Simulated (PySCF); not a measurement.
PySCF input (TPSSh/def2-TZVPD):

```python
from pyscf import gto, scf, dft

mol = gto.M(
    atom='''
    C     0.00000000    0.00000000    0.00000000
    F     0.76292155    0.76566412    0.76815773
    F    -0.78426309   -0.74930884    0.76277441
    F    -0.74667016    0.76533291   -0.78428715
    F     0.76801170   -0.78168819   -0.74664498
    ''',
    basis='def2-tzvpd',
    charge=0,
    spin=0,
    verbose=4,
)

mf = dft.RKS(mol, xc='tpssh').density_fit(auxbasis='def2-universal-jkfit')
mf.grids.level = 3
mf.conv_tol = 1e-9
mf.max_cycle = 100
mf.max_memory = 1500
mf.kernel()
if not mf.converged:
    mf = mf.newton()
    mf.kernel(mf.make_rdm1())
mf.analyze()
```

Output:

```
PySCF version 2.14.0

[INPUT] verbose = 4
[INPUT] num. atoms = 5
[INPUT] num. electrons = 42
[INPUT] charge = 0
[INPUT] spin (= nelec alpha-beta = 2S) = 0
[INPUT] symmetry False subgroup None
[INPUT] Mole.unit = angstrom
[INPUT] Symbol           X                Y                Z      unit          X                Y                Z       unit  Magmom
[INPUT]  1 C      0.000000000000   0.000000000000   0.000000000000 AA    0.000000000000   0.000000000000   0.000000000000 Bohr   0.0
[INPUT]  2 F      0.762921550000   0.765664120000   0.768157730000 AA    1.441712784029   1.446895490206   1.451607730168 Bohr   0.0
[INPUT]  3 F     -0.784263090000  -0.749308840000   0.762774410000 AA   -1.482042449705  -1.415988490316   1.441434729727 Bohr   0.0
[INPUT]  4 F     -0.746670160000   0.765332910000  -0.784287150000 AA   -1.411002107785   1.446269594016  -1.482087916516 Bohr   0.0
[INPUT]  5 F      0.768011700000  -0.781688190000  -0.746644980000 AA    1.451331773462  -1.477176593907  -1.410954524481 Bohr   0.0

nuclear repulsion = 204.966837579924
number of shells = 69
number of NR pGTOs = 272
number of NR cGTOs = 197
basis = def2-tzvpd
ecp = {}

******** <class 'pyscf.df.df_jk.DFRKS'> ********
method = DFRKS
initial guess = minao
damping factor = 0
level_shift factor = 0
DIIS = <class 'pyscf.scf.diis.CDIIS'>
diis_start_cycle = 1
diis_space = 8
diis_damp = 0
SCF conv_tol = 1e-09
SCF conv_tol_grad = None
SCF max_cycles = 100
direct_scf = False
XC library pyscf.dft.libxc version 7.1.2
    S. Lehtola, C. Steigemann, M. J. T. Oliveira, and M. A. L. Marques,  SoftwareX 7, 1–5 (2018)
XC functionals = tpssh
    V. N. Staroverov, G. E. Scuseria, J. Tao, and J. P. Perdew,  J. Chem. Phys. 119, 12129 (2003)
radial grids:
    Treutler-Ahlrichs [JCP 102, 346 (1995); DOI:10.1063/1.469408] (M4) radial grids

becke partition: Becke, JCP 88, 2547 (1988); DOI:10.1063/1.454033
pruning grids: <function nwchem_prune>
grids dens level: 3
symmetrized grids: False
atomic radii adjust function: <function treutler_atomic_radii_adjust>
small_rho_cutoff = 0
Set gradient conv threshold to 3.16228e-05
Initial guess from minao.
tot grids = 71168
******** <class 'pyscf.df.df.DF'> ********
auxbasis = def2-universal-jkfit
init E= -438.434207542063
  HOMO = -0.45130784440978  LUMO = 0.000790210003707159  gap/eV = 12.30221
cycle= 1 E= -437.504942681028  delta_E= 0.929  |g|= 1.06  |ddm|= 1.76
  HOMO = -0.366517921793511  LUMO = 0.00453691288266711  gap/eV = 10.09692
cycle= 2 E= -437.204582214342  delta_E=  0.3  |g|= 1.82  |ddm|= 1.19
  HOMO = -0.421039317443868  LUMO = 0.00687186100902082  gap/eV = 11.64406
[...]
cycle= 8 E= -437.675056206371  delta_E= -3.38e-11  |g|= 1.17e-06  |ddm|= 1.12e-05
  HOMO = -0.42055204655956  LUMO = 0.00719530834770055  gap/eV = 11.63960
Extra cycle  E= -437.675056206369  delta_E= 1.36e-12  |g|= 1.67e-06  |ddm|= 1.53e-06
converged SCF energy = -437.675056206369
**** SCF Summaries ****
Total Energy =                        -437.675056206369220
Nuclear Repulsion Energy =             204.966837579924402
One-electron Energy =                -1015.206826015955016
Two-electron Energy =                  372.564932229661338
Two-electron Coulomb Energy =          419.876742942512863
DFT Exchange-Correlation Energy =      -47.311810712851525
HOMO-LUMO gap [eV] =                    11.639598393415417
**** MO energy ****
MO #1   energy= -24.6670170072359  occ= 2
MO #2   energy= -24.6670163762974  occ= 2
MO #3   energy= -24.6670161485164  occ= 2
MO #4   energy= -24.667013964616   occ= 2
MO #5   energy= -10.4540668815995  occ= 2
MO #6   energy= -1.35492927392709  occ= 2
MO #7   energy= -1.24371641717142  occ= 2
MO #8   energy= -1.2437161230306   occ= 2
MO #9   energy= -1.24371598475211  occ= 2
MO #10  energy= -0.717258952688326 occ= 2
MO #11  energy= -0.623692980409076 occ= 2
MO #12  energy= -0.623692949482276 occ= 2
MO #13  energy= -0.623692820963238 occ= 2
MO #14  energy= -0.488545798754123 occ= 2
MO #15  energy= -0.488545753887956 occ= 2
MO #16  energy= -0.464079880890714 occ= 2
MO #17  energy= -0.464079399168273 occ= 2
MO #18  energy= -0.464079336132413 occ= 2
MO #19  energy= -0.420552406187934 occ= 2
MO #20  energy= -0.420552349625737 occ= 2
MO #21  energy= -0.42055204655956  occ= 2
MO #22  energy= 0.00719530834770055 occ= 0
MO #23  energy= 0.0518317736774379 occ= 0
MO #24  energy= 0.0518317985585202 occ= 0
MO #25  energy= 0.0518318033616032 occ= 0
MO #26  energy= 0.103445366821996  occ= 0
MO #27  energy= 0.103445369726361  occ= 0
MO #28  energy= 0.103445470557997  occ= 0
MO #29  energy= 0.108054731052172  occ= 0
MO #30  energy= 0.108054741418817  occ= 0
MO #31  energy= 0.153692179962747  occ= 0
MO #32  energy= 0.156586925277537  occ= 0
MO #33  energy= 0.156586980760911  occ= 0
MO #34  energy= 0.156587365316049  occ= 0
MO #35  energy= 0.164310571376934  occ= 0
MO #36  energy= 0.186351547001432  occ= 0
MO #37  energy= 0.186351692494075  occ= 0
MO #38  energy= 0.186351711331708  occ= 0
MO #39  energy= 0.272872948131994  occ= 0
MO #40  energy= 0.272872952757174  occ= 0
MO #41  energy= 0.272873164589321  occ= 0
MO #42  energy= 0.287158585876342  occ= 0
MO #43  energy= 0.299654994463734  occ= 0
MO #44  energy= 0.299655357381737  occ= 0
MO #45  energy= 0.299656902136287  occ= 0
MO #46  energy= 0.362937023821135  occ= 0
MO #47  energy= 0.362937242441609  occ= 0
MO #48  energy= 0.402423159746424  occ= 0
MO #49  energy= 0.402424338628347  occ= 0
MO #50  energy= 0.402424446477657  occ= 0
MO #51  energy= 0.426358218306473  occ= 0
MO #52  energy= 0.556676162950924  occ= 0
MO #53  energy= 0.556676379066605  occ= 0
MO #54  energy= 0.556676404052359  occ= 0
MO #55  energy= 0.575209456218068  occ= 0
MO #56  energy= 0.575210040805952  occ= 0
MO #57  energy= 0.61528328809646   occ= 0
MO #58  energy= 0.615283297315402  occ= 0
MO #59  energy= 0.615283312339954  occ= 0
MO #60  energy= 0.63893322941867   occ= 0
MO #61  energy= 0.638935766076687  occ= 0
MO #62  energy= 0.638936209492625  occ= 0
MO #63  energy= 0.653744221192484  occ= 0
MO #64  energy= 0.653744491479794  occ= 0
MO #65  energy= 0.653747007170582  occ= 0
MO #66  energy= 0.750939198126329  occ= 0
MO #67  energy= 0.76877587843301   occ= 0
MO #68  energy= 0.768775891688004  occ= 0
MO #69  energy= 0.801832835880824  occ= 0
MO #70  energy= 0.801834553222644  occ= 0
MO #71  energy= 0.801834706492601  occ= 0
MO #72  energy= 0.909382136121091  occ= 0
MO #73  energy= 0.909382169524898  occ= 0
MO #74  energy= 0.965631694330532  occ= 0
MO #75  energy= 0.965632138281483  occ= 0
MO #76  energy= 0.965632192066678  occ= 0
MO #77  energy= 0.99287081406198   occ= 0
MO #78  energy= 1.07494890398416   occ= 0
MO #79  energy= 1.07494928411908   occ= 0
MO #80  energy= 1.07494934104516   occ= 0
MO #81  energy= 1.16849177024549   occ= 0
MO #82  energy= 1.1820805951029    occ= 0
MO #83  energy= 1.18208124137953   occ= 0
MO #84  energy= 1.1851230855883    occ= 0
MO #85  energy= 1.18513221636403   occ= 0
MO #86  energy= 1.18513324079213   occ= 0
MO #87  energy= 1.26036006277705   occ= 0
MO #88  energy= 1.26036052956819   occ= 0
MO #89  energy= 1.26036214605611   occ= 0
MO #90  energy= 1.39726626467565   occ= 0
MO #91  energy= 1.39726654642101   occ= 0
MO #92  energy= 1.39726828250218   occ= 0
MO #93  energy= 1.97497096501163   occ= 0
MO #94  energy= 1.97497225624778   occ= 0
MO #95  energy= 1.9749730714053    occ= 0
MO #96  energy= 2.04345036447416   occ= 0
MO #97  energy= 2.05036336018383   occ= 0
MO #98  energy= 2.05036366067756   occ= 0
MO #99  energy= 2.05036677512114   occ= 0
MO #100 energy= 2.19193266869014   occ= 0
MO #101 energy= 2.19193281557475   occ= 0
MO #102 energy= 2.19194216286354   occ= 0
MO #103 energy= 2.19194218695489   occ= 0
MO #104 energy= 2.19194412663841   occ= 0
MO #105 energy= 2.4267563071814    occ= 0
MO #106 energy= 2.42675699519772   occ= 0
MO #107 energy= 2.42675727409943   occ= 0
[...]
```
